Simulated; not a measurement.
# VPt3, first-principles data

VPt₃:
```
VPt3
1.0
   -1.92038     1.92038     3.90594
    1.92038    -1.92038     3.90594
    1.92038     1.92038    -3.90594
V Pt
1 3
Direct
  0.00000   0.00000   0.00000
  0.75000   0.25000   0.50000
  0.25000   0.75000   0.50000
  0.50000   0.50000   0.00000
```
The run is spin-polarised; directions of the spins, atom by atom: ↑ 0 0 0.

Space group I4/mmm (No. 139); conventional cell a = b = 3.8408 Å, c = 7.8119 Å, α = β = γ = 90.00°.

Method: DFT-PBEsol with PAW potentials. The cell and atoms are relaxed at this level. Other levels are named where they apply.

### Cell and energy

Volume per atom: 14.40 Å³
Density: 18.33 g/cm³
Formation energy from the elements (no fitted shifts): -0.47 eV/atom

### Electronic structure

- Electronic character: metallic (no gap)
- Density of states at the Fermi level: 1.0 states/eV per atom (mean over ±0.08 eV)

### Magnetism

- Magnetic order: ferromagnetic
- Net moment: 0.11 μB per atom

### Mechanics

* **Bulk modulus (Birch–Murnaghan fit)**: 277 GPa
* **Pressure derivative B′**: 5.2

Measured values beside these (the calculation is for a static lattice, so differences also hold thermal and zero-point effects unless the basis says static lattice):

```tsv
quantity	measured	PBEsol	basis and source
ΔH_f (eV/atom)	-0.28	-0.47	room temperature; 298 K; as given in Amanda Wang, Ryan Kingsbury, Matthew McDermott et al., Scientific Reports (2021), doi:10.1038/s41598-021-94550-5
```

The first step of the workflow began from a Materials Project structure, measured or hypothetical; the Crystallography Open Database files this formula in space group No. 139, but the cells were not matched. Its standing as an ambient phase is unchecked. Symmetry was held in the PBEsol relaxation; its stability against distortions is not shown here. Spin order of the final state: ferromagnetic, the only order run, not a proven ground state. Axis ratios of metals converge slowly with the k-mesh, so a and c are less sure than the volume. The references are the lowest solids computed at this level, not always the standard phases. Spin–orbit coupling is left out wherever it is not named.

Potentials: the later of the program's two PAW sets.
